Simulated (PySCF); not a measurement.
These are PBE-D3(BJ)/def2-TZVP // B3LYP-D3(BJ)/def2-TZVP (PySCF) values and carry that method's errors.

```python
import json, numpy as np
from pyscf import gto, dft
from fastk import lowrank_exchange
atoms = """
C     -1.275324     0.156968     0.162521
C      0.025126     0.202998    -0.609419
C      1.263222    -0.254556     0.130146
O      0.072414     0.584841    -1.755263
H     -1.497307    -0.871847     0.458304
H     -1.192277     0.740603     1.082893
H     -2.086404     0.544467    -0.449418
H      2.126668    -0.218577    -0.529825
H      1.126678    -1.270672     0.508786
H      1.437317     0.386679     0.998247
"""
def scf(charge, spin, dm0=None):
    mol = gto.M(atom=atoms, basis='def2-tzvp', ecp={}, charge=charge, spin=spin, verbose=4, max_memory=5040)
    mf = dft.KS(mol, xc='pbe').density_fit(auxbasis="def2-universal-jkfit")
    mf.disp = 'd3bj'
    mf.grids.level = 3
    mf.conv_tol = 1e-8
    mf.max_cycle = 60
    mf.kernel(dm0)
    if not mf.converged:
        mf = mf.newton().run(mf.mo_coeff, mf.mo_occ).undo_soscf()
    return mf
mf = scf(0, 0)
lowrank_exchange(mf)  # same exchange matrices as the stock routine, built faster for response steps
e, occ = np.ravel(mf.mo_energy), np.ravel(mf.mo_occ)
ev = 27.211386245988
occupied, empty = np.sort(e[occ > 0]) * ev, np.sort(e[occ == 0]) * ev
print("highest occupied levels (eV):", np.round(occupied[-6:], 3))
print("lowest empty levels (eV):", np.round(empty[:6], 3))
res = dict(converged=bool(mf.converged), energy=mf.e_tot, dispersion=float(mf.get_dispersion()) if mf.do_disp() else 0.0, nlc=bool(mf.do_nlc()), nao=mf.mol.nao, cycles=mf.cycles,
           occupied=occupied[-8:].tolist(), empty=empty[:8].tolist(), dipole=mf.dip_moment().tolist(), s2=float(mf.spin_square()[0]),
           mulliken=mf.mulliken_pop(verbose=3)[1].tolist(), meta_lowdin=mf.mulliken_meta(verbose=3)[1].tolist())
mf.grids = dft.gen_grid.Grids(mf.mol).set(level=1).build()  # coarser grid for the response steps
for singlet, n in ((True, 6), (False, 3)):
    td = mf.TDA(); td.singlet = singlet; td.nstates = n; td.conv_tol = 1e-4; td.kernel(); td.analyze(verbose=3)
    res["singlets" if singlet else "triplets"] = dict(e=(td.e * ev).tolist(), converged=np.ravel(td.converged).tolist(), f=td.oscillator_strength().tolist() if singlet else None)
dm = mf.make_rdm1()
res["vertical"] = []
for charge, spin in [(1, 1)]:
    ion = scf(charge, spin, np.array([dm / 2, dm / 2]) if dm.ndim == 2 else dm.sum(0))
    res["vertical"].append(dict(charge=charge, spin=spin, energy=ion.e_tot, converged=bool(ion.converged), s2=float(ion.spin_square()[0]), homo=float(np.ravel(ion.mo_energy)[np.ravel(ion.mo_occ) > 0].max() * ev)))
json.dump(res, open("result.json", "w"))
```

Output (fastk is a local helper that only speeds up exchange builds; the second block of atomic charges is the meta-Löwdin one):

```
nuclear repulsion = 119.578829843024
number of shells = 68
number of NR pGTOs = 232
number of NR cGTOs = 160
basis = def2-tzvp
ecp = {}

******** <class 'pyscf.df.df_jk.DFRKS'> ********
method = DFRKS
initial guess = minao
damping factor = 0
level_shift factor = 0
DIIS = <class 'pyscf.scf.diis.CDIIS'>
diis_start_cycle = 1
diis_space = 8
diis_damp = 0
SCF conv_tol = 1e-08
SCF conv_tol_grad = None
SCF max_cycles = 60
direct_scf = False
XC library pyscf.dft.libxc version 7.1.2
    S. Lehtola, C. Steigemann, M. J. T. Oliveira, and M. A. L. Marques,  SoftwareX 7, 1–5 (2018)
XC functionals = pbe
    J. P. Perdew, K. Burke, and M. Ernzerhof,  Phys. Rev. Lett. 77, 3865 (1996)
    J. P. Perdew, K. Burke, and M. Ernzerhof,  Phys. Rev. Lett. 78, 1396 (1997)
    J. P. Perdew, K. Burke, and M. Ernzerhof,  Phys. Rev. Lett. 77, 3865 (1996)
    J. P. Perdew, K. Burke, and M. Ernzerhof,  Phys. Rev. Lett. 78, 1396 (1997)
radial grids:
    Treutler-Ahlrichs [JCP 102, 346 (1995); DOI:10.1063/1.469408] (M4) radial grids

becke partition: Becke, JCP 88, 2547 (1988); DOI:10.1063/1.454033
grids dens level: 3
symmetrized grids: False
small_rho_cutoff = 0
Initial guess from minao.
tot grids = 115288
Calc dispersion correction with DFTD3.
Parameters: xc=pbe, version=d3bj, atm=False
init E= -193.16185534428
  HOMO = -0.333341231418181  LUMO = -0.115595393885521  gap/eV = 5.92517
cycle= 1 E= -192.824111696877  delta_E= 0.338  |g|= 0.914  |ddm|= 2.26
  HOMO = -0.0110787111885209  LUMO = 0.0161829839091325  gap/eV = 0.74183
cycle= 2 E= -191.791814193193  delta_E= 1.03  |g|= 2.33  |ddm|= 30.3
  HOMO = -0.210357697306641  LUMO = -0.0493168929831178  gap/eV = 4.38214
cycle= 3 E= -192.955962019798  delta_E= -1.16  |g|= 0.396  |ddm|= 29.5
  HOMO = -0.214463287144319  LUMO = -0.062282655238814  gap/eV = 4.14105
cycle= 4 E= -192.990199982188  delta_E= -0.0342  |g|= 0.119  |ddm|= 0.353
  HOMO = -0.204370243703387  LUMO = -0.0556671172439991  gap/eV = 4.04642
cycle= 5 E= -192.99337329394  delta_E= -0.00317  |g|= 0.0158  |ddm|= 0.15
  HOMO = -0.206131739093081  LUMO = -0.0565469270118122  gap/eV = 4.07041
cycle= 6 E= -192.993439122133  delta_E= -6.58e-05  |g|= 0.0035  |ddm|= 0.041
  HOMO = -0.205736684670967  LUMO = -0.0560269008733698  gap/eV = 4.07381
cycle= 7 E= -192.993441662018  delta_E= -2.54e-06  |g|= 0.00146  |ddm|= 0.00806
  HOMO = -0.205977021492625  LUMO = -0.0562754902661844  gap/eV = 4.07359
cycle= 8 E= -192.993442165455  delta_E= -5.03e-07  |g|= 0.000232  |ddm|= 0.00434
  HOMO = -0.205968239279088  LUMO = -0.0562557120613647  gap/eV = 4.07389
cycle= 9 E= -192.993442179002  delta_E= -1.35e-08  |g|= 3.97e-05  |ddm|= 0.000269
  HOMO = -0.205968621959592  LUMO = -0.0562563034345551  gap/eV = 4.07388
cycle= 10 E= -192.993442179341  delta_E= -3.39e-10  |g|= 1.23e-05  |ddm|= 4.02e-05
  HOMO = -0.205970398912751  LUMO = -0.0562564281138052  gap/eV = 4.07392
Extra cycle  E= -192.993442179224  delta_E= 1.17e-10  |g|= 2.73e-05  |ddm|= 4.53e-05
converged SCF energy = -192.993442179224
highest occupied levels (eV): [-10.986  -9.859  -9.551  -9.194  -8.62   -5.605]
lowest empty levels (eV): [-1.531  0.226  1.67   2.002  2.067  2.784]
Calc dispersion correction with DFTD3.
Parameters: xc=pbe, version=d3bj, atm=False
Dipole moment(X, Y, Z, Debye): -0.11172, -0.90216,  2.70789
 ** Mulliken atomic charges  **
charge of    0C =     -0.32364
charge of    1C =      0.13220
charge of    2C =     -0.32348
charge of    3O =     -0.23904
charge of    4H =      0.12382
charge of    5H =      0.12160
charge of    6H =      0.13161
charge of    7H =      0.13158
charge of    8H =      0.12159
charge of    9H =      0.12375
 ** Mulliken atomic charges  **
charge of    0C =     -0.40431
charge of    1C =      0.37941
charge of    2C =     -0.40434
charge of    3O =     -0.39195
charge of    4H =      0.13703
charge of    5H =      0.13514
charge of    6H =      0.13841
charge of    7H =      0.13841
charge of    8H =      0.13514
charge of    9H =      0.13705
tot grids = 35552

******** <class 'pyscf.tdscf.rks.TDA'> for <class 'pyscf.df.df_jk.DFRKS'> ********
nstates = 6 singlet
deg_eia_thresh = 1.000e-03
wfnsym = None
conv_tol = 0.0001
eigh lindep = 1e-12
eigh level_shift = 0
eigh max_cycle = 100

Excitation energies (eV)
[4.33138691 5.86672934 7.3756608  7.66663371 7.675203   7.72510086]

** Singlet excitation energies and oscillator strengths **
Excited State   1:      4.33139 eV    286.25 nm  f=0.0000
Excited State   2:      5.86673 eV    211.33 nm  f=0.0254
Excited State   3:      7.37566 eV    168.10 nm  f=0.0030
Excited State   4:      7.66663 eV    161.72 nm  f=0.0396
Excited State   5:      7.67520 eV    161.54 nm  f=0.0001
Excited State   6:      7.72510 eV    160.50 nm  f=0.0000

******** <class 'pyscf.tdscf.rks.TDA'> for <class 'pyscf.df.df_jk.DFRKS'> ********
nstates = 3 triplet
deg_eia_thresh = 1.000e-03
wfnsym = None
conv_tol = 0.0001
eigh lindep = 1e-12
eigh level_shift = 0
eigh max_cycle = 100

Excitation energies (eV)
[3.70042745 5.7739288  6.06749676]

** Triplet excitation energies and oscillator strengths **
Excited State   1:      3.70043 eV    335.05 nm  f=0.0000
Excited State   2:      5.77393 eV    214.73 nm  f=0.0000
Excited State   3:      6.06750 eV    204.34 nm  f=0.0000

nuclear repulsion = 119.578829843024
number of shells = 68
number of NR pGTOs = 232
number of NR cGTOs = 160
basis = def2-tzvp
ecp = {}

******** <class 'pyscf.df.df_jk.DFUKS'> ********
method = DFUKS
initial guess = minao
damping factor = 0
level_shift factor = 0
DIIS = <class 'pyscf.scf.diis.CDIIS'>
diis_start_cycle = 1
diis_space = 8
diis_damp = 0
SCF conv_tol = 1e-08
SCF conv_tol_grad = None
SCF max_cycles = 60
direct_scf = False
number electrons alpha = 16  beta = 15
XC library pyscf.dft.libxc version 7.1.2
    S. Lehtola, C. Steigemann, M. J. T. Oliveira, and M. A. L. Marques,  SoftwareX 7, 1–5 (2018)
XC functionals = pbe
    J. P. Perdew, K. Burke, and M. Ernzerhof,  Phys. Rev. Lett. 77, 3865 (1996)
    J. P. Perdew, K. Burke, and M. Ernzerhof,  Phys. Rev. Lett. 78, 1396 (1997)
    J. P. Perdew, K. Burke, and M. Ernzerhof,  Phys. Rev. Lett. 77, 3865 (1996)
    J. P. Perdew, K. Burke, and M. Ernzerhof,  Phys. Rev. Lett. 78, 1396 (1997)
radial grids:
    Treutler-Ahlrichs [JCP 102, 346 (1995); DOI:10.1063/1.469408] (M4) radial grids

becke partition: Becke, JCP 88, 2547 (1988); DOI:10.1063/1.454033
grids dens level: 3
symmetrized grids: False
small_rho_cutoff = 0
tot grids = 115288
Calc dispersion correction with DFTD3.
Parameters: xc=pbe, version=d3bj, atm=False
init E= -192.993442179224
  alpha nocc = 16  HOMO = -0.205964610751614  LUMO = -0.0562555051287958
  beta  nocc = 15  HOMO = -0.316776181924858  LUMO = -0.205964610751614

WARN: HOMO -0.205964610751614 >= LUMO -0.205964610751614

cycle= 1 E= -192.550399892679  delta_E= 0.443  |g|= 0.437  |ddm|= 0.985
  alpha nocc = 16  HOMO = -0.590831317447266  LUMO = -0.430169288152058
  beta  nocc = 15  HOMO = -0.596423420227144  LUMO = -0.587371624030675
  HOMO = -0.590831317447  LUMO = -0.587371624031  gap/eV = 0.09414
cycle= 2 E= -191.837495689043  delta_E= 0.713  |g|= 1.31  |ddm|= 1.31
  alpha nocc = 16  HOMO = -0.564249135241216  LUMO = -0.354853216738071
  beta  nocc = 15  HOMO = -0.604049492437767  LUMO = -0.513408082625265
  HOMO = -0.564249135241  LUMO = -0.513408082625  gap/eV = 1.38346
cycle= 3 E= -192.632859696955  delta_E= -0.795  |g|= 0.168  |ddm|= 0.82
  alpha nocc = 16  HOMO = -0.53523442828093  LUMO = -0.326326515742988
  beta  nocc = 15  HOMO = -0.563814648573869  LUMO = -0.484155133489505
  HOMO = -0.535234428281  LUMO = -0.48415513349  gap/eV = 1.38994
cycle= 4 E= -192.641198158031  delta_E= -0.00834  |g|= 0.109  |ddm|= 0.144
  alpha nocc = 16  HOMO = -0.54540608308956  LUMO = -0.336674700923435
  beta  nocc = 15  HOMO = -0.568877179692326  LUMO = -0.487385256963769
  HOMO = -0.54540608309  LUMO = -0.487385256964  gap/eV = 1.57883
cycle= 5 E= -192.645962802465  delta_E= -0.00476  |g|= 0.0374  |ddm|= 0.0662
  alpha nocc = 16  HOMO = -0.544217028279117  LUMO = -0.332066398484123
  beta  nocc = 15  HOMO = -0.570414511607982  LUMO = -0.485598961420642
  HOMO = -0.544217028279  LUMO = -0.485598961421  gap/eV = 1.59508
cycle= 6 E= -192.646526378507  delta_E= -0.000564  |g|= 0.00801  |ddm|= 0.0206
  alpha nocc = 16  HOMO = -0.54504683082579  LUMO = -0.333207391697371
  beta  nocc = 15  HOMO = -0.57093226489242  LUMO = -0.485799226847369
  HOMO = -0.545046830826  LUMO = -0.485799226847  gap/eV = 1.61221
cycle= 7 E= -192.646557254635  delta_E= -3.09e-05  |g|= 0.00219  |ddm|= 0.00618
  alpha nocc = 16  HOMO = -0.545247218316945  LUMO = -0.333383303926631
  beta  nocc = 15  HOMO = -0.570924820056792  LUMO = -0.485805626875617
  HOMO = -0.545247218317  LUMO = -0.485805626876  gap/eV = 1.61749
cycle= 8 E= -192.646559564479  delta_E= -2.31e-06  |g|= 0.000837  |ddm|= 0.00198
  alpha nocc = 16  HOMO = -0.545341564347975  LUMO = -0.333466888559727
  beta  nocc = 15  HOMO = -0.570898921643975  LUMO = -0.4858578201437
  HOMO = -0.545341564348  LUMO = -0.485857820144  gap/eV = 1.61864
cycle= 9 E= -192.646559990828  delta_E= -4.26e-07  |g|= 0.000146  |ddm|= 0.000842
  alpha nocc = 16  HOMO = -0.545338274373105  LUMO = -0.333472348817885
  beta  nocc = 15  HOMO = -0.57090999681985  LUMO = -0.485846026124825
  HOMO = -0.545338274373  LUMO = -0.485846026125  gap/eV = 1.61887
cycle= 10 E= -192.646560009381  delta_E= -1.86e-08  |g|= 3.88e-05  |ddm|= 0.000172
  alpha nocc = 16  HOMO = -0.545339355623057  LUMO = -0.333478822581331
  beta  nocc = 15  HOMO = -0.570910942639476  LUMO = -0.485846839217412
  HOMO = -0.545339355623  LUMO = -0.485846839217  gap/eV = 1.61887
cycle= 11 E= -192.646560011201  delta_E= -1.82e-09  |g|= 1.48e-05  |ddm|= 6.68e-05
  alpha nocc = 16  HOMO = -0.54534274046118  LUMO = -0.333482937861991
  beta  nocc = 15  HOMO = -0.570910778616312  LUMO = -0.485850566548123
  HOMO = -0.545342740461  LUMO = -0.485850566548  gap/eV = 1.61886
Extra cycle  E= -192.646560011199  delta_E= 2.27e-12  |g|= 1.94e-05  |ddm|= 2.34e-05
converged SCF energy = -192.646560011199  <S^2> = 0.75342124  2S+1 = 2.0034183
```

Cost: around 110 core-seconds (rough).
